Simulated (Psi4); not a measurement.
**CH2Cl2 (dichloromethane): B3LYP/6-31G(d) (Cartesian functions)**

What is the energy change on altering one bond length of CH2Cl2 (dichloromethane) at B3LYP/6-31G* (Cartesian functions)? 

The results are computed with Psi4 1.11.

**What was measured.**

NIST CCCBDB quotes, for the gas: dipole moment 1.6 D.

The runs below are set against these values where they give the same quantity.

**1. The molecule**

The species is CH2Cl2 (5 atoms), meant as a singlet with charge 0. SMILES: `ClCCl`. Geometry: relaxed at PBE0-D4/def2-TZVP.

Bond lengths: Cl1–C2 1.762 Å, C2–Cl3 1.762 Å, C2–H4 1.086 Å, C2–H5 1.086 Å. Angles: Cl1–C2–Cl3 112.9°, Cl1–C2–H4 108.1°, Cl1–C2–H5 108.1°, Cl3–C2–H4 108.1°, Cl3–C2–H5 108.1°, H4–C2–H5 111.4°.

**2. Energy and gradient at B3LYP/6-31G(d) (Cartesian functions)**

The input, calc.py:

```python
import psi4

psi4.set_memory(2200000000)
psi4.set_num_threads(1)
psi4.core.set_output_file('ch2cl2.out', False)

mol = psi4.geometry("""
0 1
Cl     1.630750    -0.338670     0.265360
C     -0.101090    -0.082670     0.062890
Cl    -0.474220     1.284450    -0.984760
H     -0.525010    -0.976700    -0.384090
H     -0.530410     0.113600     1.040610
symmetry c1
no_reorient
no_com
""")

options = {'basis': '6-31G*', 'puream': False, 'e_convergence': 1e-09, 'd_convergence': 1e-08, 'scf_type': 'pk', 'dft_radial_points': 99, 'dft_spherical_points': 590}
psi4.set_options(options)

result, w = psi4.gradient('B3LYP', return_wfn=True)
psi4.oeprop(w, 'DIPOLE', 'LOWDIN_CHARGES', 'MULLIKEN_CHARGES')
print('gradient / Eh bohr^-1')
print(result.np.round(6))
print(f'energy = {w.energy():.10f} Eh')
```

Launch:

```bash
$ python calc.py
```

ch2cl2.out:

```text
[...]
  Running in c1 symmetry.
[...]
  Nuclear repulsion =  134.840211842416522
[...]
  Multiplicity = 1
[...]
  Nalpha       = 21
  Nbeta        = 21
[...]
    Number of basis functions: 57
[...]
   @RKS iter   1:  -959.64594056797910   -9.51898e-02   5.34076e-03 DIIS/ADIIS
[...]
   @RKS iter   9:  -959.69558849598104   -4.21778e-11   8.67013e-09 DIIS
[...]
  @RKS Final Energy:  -959.69558849598104
   => Energetics <=
    Nuclear Repulsion Energy =            134.8402118424165224
    One-Electron Energy =               -1591.3684092994490129
    Two-Electron Energy =                 547.3220381350532762
    DFT Exchange-Correlation Energy =     -50.4894291740018133
    Empirical Dispersion Energy =           0.0000000000000000
    VV10 Nonlocal Energy =                  0.0000000000000000
    Total Energy =                       -959.6955884959810419
[...]
  -Total Gradient:
     Atom            X                  Y                   Z
    ------   -----------------  -----------------  -----------------
       1       -0.013487436210     0.003047866797    -0.002384011772
       2        0.006321087933     0.005170767633    -0.003927380786
       3        0.004232826729    -0.010615195184     0.008139462015
       4        0.001465967529     0.001712708935    -0.000244419113
       5        0.001472374971     0.000687794548    -0.001586649457
[...]
 Multipole Moments:
 ------------------------------------------------------------------------------------
     Multipole            Electronic (a.u.)      Nuclear  (a.u.)        Total (a.u.)
 ------------------------------------------------------------------------------------
 L = 1.  Multiply by 2.5417464519 to convert [e a0] to [Debye]
 Dipole X            :        -34.5089532           34.0132750           -0.4956782
 Dipole Y            :        -28.2205026           27.8151434           -0.4053592
 Dipole Z            :         21.4655976          -21.1572603            0.3083373
 Magnitude           :                                                    0.7106933
[...]
  Mulliken Charges: (a.u.)
   Center  Symbol    Alpha    Beta     Spin     Total
       1    CL     8.50646  8.50646  0.00000 -0.01292
       2     C     3.22721  3.22721  0.00000 -0.45442
       3    CL     8.50646  8.50646  0.00000 -0.01292
       4     H     0.37993  0.37993  0.00000  0.24013
       5     H     0.37993  0.37993  0.00000  0.24013
   Total alpha = 21.00000, Total beta = 21.00000, Total charge = -0.00000
  Lowdin Charges: (a.u.)
   Center  Symbol    Alpha    Beta     Spin     Total
       1    CL     8.50259  8.50259  0.00000 -0.00517
[...]
```

Standard output:

```text
gradient / Eh bohr^-1
[[-0.013487  0.003048 -0.002384]
 [ 0.006321  0.005171 -0.003927]
 [ 0.004233 -0.010615  0.008139]
 [ 0.001466  0.001713 -0.000244]
 [ 0.001472  0.000688 -0.001587]]
energy = -959.6955884960 Eh
```

Wall time 11 s (1 thread of Intel Xeon Platinum 8259CL at 2.50GHz (Skylake/Cascade Lake), shared host); peak memory 0.62 GiB.

**3. The distorted shape: the energy at B3LYP/6-31G(d) (Cartesian functions)**

The input, calc.py:

```python
import psi4

psi4.set_memory(2200000000)
psi4.set_num_threads(1)
psi4.set_output_file('run.log', False)

geom = psi4.geometry("""
Cl     1.817315    -1.022232     0.789186
C      0.085475    -0.766232     0.586716
Cl    -0.474220     1.284450    -0.984760
H     -0.338445    -1.660262     0.139736
H     -0.343845    -0.569962     1.564436
symmetry c1
no_reorient
no_com
""")

options = {'reference': 'rks', 'puream': False, 'e_convergence': 1e-09, 'd_convergence': 1e-08, 'scf_type': 'pk', 'dft_radial_points': 99, 'dft_spherical_points': 590}
psi4.set_options(options)

result = psi4.energy("b3lyp/6-31G*")
print(f'total energy {result:.8f} hartree = {result * 27.211386:.5f} eV')
```

Launch:

```bash
$ python calc.py
```

run.log:

```text
[...]
  Running in c1 symmetry.
[...]
  Nuclear repulsion =  111.870639063608181
[...]
  Multiplicity = 1
[...]
  Nalpha       = 21
  Nbeta        = 21
[...]
    Number of basis functions: 57
[...]
   @RKS iter   1:  -959.53718472471462   -4.15432e-01   5.74138e-03 ADIIS/DIIS
[...]
   @RKS iter  12:  -959.61598431617551   -1.13687e-13   2.14366e-09 DIIS
[...]
    Orbital Energies [Eh]
    ---------------------
    Doubly Occupied:
       1A   -101.606221     2A   -101.526147     3A    -10.351039
       4A     -9.522013     5A     -9.437137     6A     -7.285920
       7A     -7.277393     8A     -7.274882     9A     -7.202123
      10A     -7.191444    11A     -7.191395    12A     -0.915024
      13A     -0.758562    14A     -0.708715    15A     -0.512807
      16A     -0.479697    17A     -0.404625    18A     -0.352218
      19A     -0.314173    20A     -0.285524    21A     -0.285401
[...]
  @RKS Final Energy:  -959.61598431617551
   => Energetics <=
    Nuclear Repulsion Energy =            111.8706390636081807
    One-Electron Energy =               -1545.3826579892822792
    Two-Electron Energy =                 524.2500640841027462
    DFT Exchange-Correlation Energy =     -50.3540294746042392
    Empirical Dispersion Energy =           0.0000000000000000
    VV10 Nonlocal Energy =                  0.0000000000000000
    Total Energy =                       -959.6159843161755134
[...]
 Multipole Moments:
 ------------------------------------------------------------------------------------
     Multipole            Electronic (a.u.)      Nuclear  (a.u.)        Total (a.u.)
 ------------------------------------------------------------------------------------
 L = 1.  Multiply by 2.5417464519 to convert [e a0] to [Debye]
 Dipole X            :        -42.7412070           42.8271939            0.0859868
 Dipole Y            :          3.1764282           -4.4784808           -1.3020526
 Dipole Z            :         -2.5931665            3.5899316            0.9967651
 Magnitude           :                                                    1.6420339
[...]
```

The script printed:

```text
total energy -959.61598432 hartree = -26112.48096 eV
```

It took 9 s on 1 thread of Intel Xeon Platinum 8259CL at 2.50GHz (Skylake/Cascade Lake), shared host; peak memory 0.6 GiB.

**4. What came out**

Level: B3LYP/6-31G* (Cartesian functions).

```
                                                          quantity          value
                                         first shape: total energy  -959.69559 Eh
                                        first shape: dipole moment         1.81 D
                                          first shape: HOMO energy       -8.38 eV
                                          first shape: LUMO energy       -0.13 eV
                                        first shape: HOMO–LUMO gap        8.25 eV
                             first shape: largest force on an atom     0.722 eV/Å
                                     distorted shape: total energy  -959.61598 Eh
                                    distorted shape: dipole moment         4.17 D
                                      distorted shape: HOMO energy       -7.77 eV
                                      distorted shape: LUMO energy       -4.57 eV
                                    distorted shape: HOMO–LUMO gap        3.20 eV
energy change with the C2–Cl3 bond stretched from 1.762 to 2.643 Å       2.166 eV
```

What this shows: One bond (distorted shape) is far stretched, which a spin-restricted single reference describes badly; a broken-symmetry solution may lie lower. With the C2–Cl3 bond stretched from 1.762 to 2.643 Å the energy rises by 2.17 eV (209 kJ/mol). The first shape isn't relaxed at this level, so the change isn't measured from a minimum. A restricted reference can't describe the breaking bond well at this length. The largest force (first shape) is 0.72 eV/Å: the shape isn't a stationary point for this species at this level. Experiment gives 1.60 D for the dipole moment (NIST CCCBDB), so the computed value is 0.21 D (13 %) too high.
